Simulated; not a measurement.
According to plane-wave PAW LDA, WSe2 in the hexagonal phase (P6_3/mmc; W on 2c, Se on 4f) relaxes to a = 3.250 Å, c = 12.819 Å. W has 6 nearest neighbours from 2.51 Å (trigonal prismatic); Se has 3 nearest neighbours from 2.51 Å (trigonal pyramidal). Against the elements it lies at -0.61 eV/atom, with no fitted shifts.

It is gapped at this level: 0.86 eV (indirect). The valence maximum lies at Γ and the conduction minimum on the K–Γ line, 45 % of the way from K (6 equivalent valleys). The electron mass is 0.39, 0.42, 0.50 mₑ (principal values). The hole mass is 0.75, 0.75, 1.2 mₑ (principal values).

The relaxed-ion elastic constants in GPa are C11 = 211, C12 = 40.4, C13 = 12.3, C33 = 51.8, C44 = 20.9. The elastic constants imply a Debye temperature near 256 K. Perturbation theory gives ε∞ = 15.3 (xx = yy), 8.06 (zz). Letting the ions move raises it to ε0 = 15.6 (xx = yy), 8.14 (zz). Born charges are W -1.20, Se +0.60 e. The phonon dispersion is stable (no imaginary branch). Without the LO–TO term the highest mode at Γ lies at 310 cm⁻¹.

Measured, for comparison: gap (eV) 1.20 [bulk 2H; room temperature; as given in Carlos M. O. Bastos, Rafael Besse, Juarez L. F. Da Silva et al., Physical Review Materials (2019), arXiv:1903.08112] against 0.86 (no spin–orbit coupling); a (Å) 3.282 [room temperature; 300 K; as given in arXiv:1605.07067] against 3.250; c (Å) 12.960 [room temperature; 300 K; as given in arXiv:1605.07067] against 12.819. The calculation is for a static lattice.

The cell was relaxed with LDA under the symmetry of its start. No spin polarisation was allowed. A crystal of weakly bound layers computed without a dispersion correction: the cell and the soft elastic constants depend strongly on that. The references are the lowest solids computed at this level, not always the standard phases. Spin–orbit coupling is left out wherever it is not named.

Potentials: the earlier of the program's two PAW sets. The files were generated under PBE; for other functionals the program regenerates the frozen cores, and for LDA and PBEsol the local potential too.
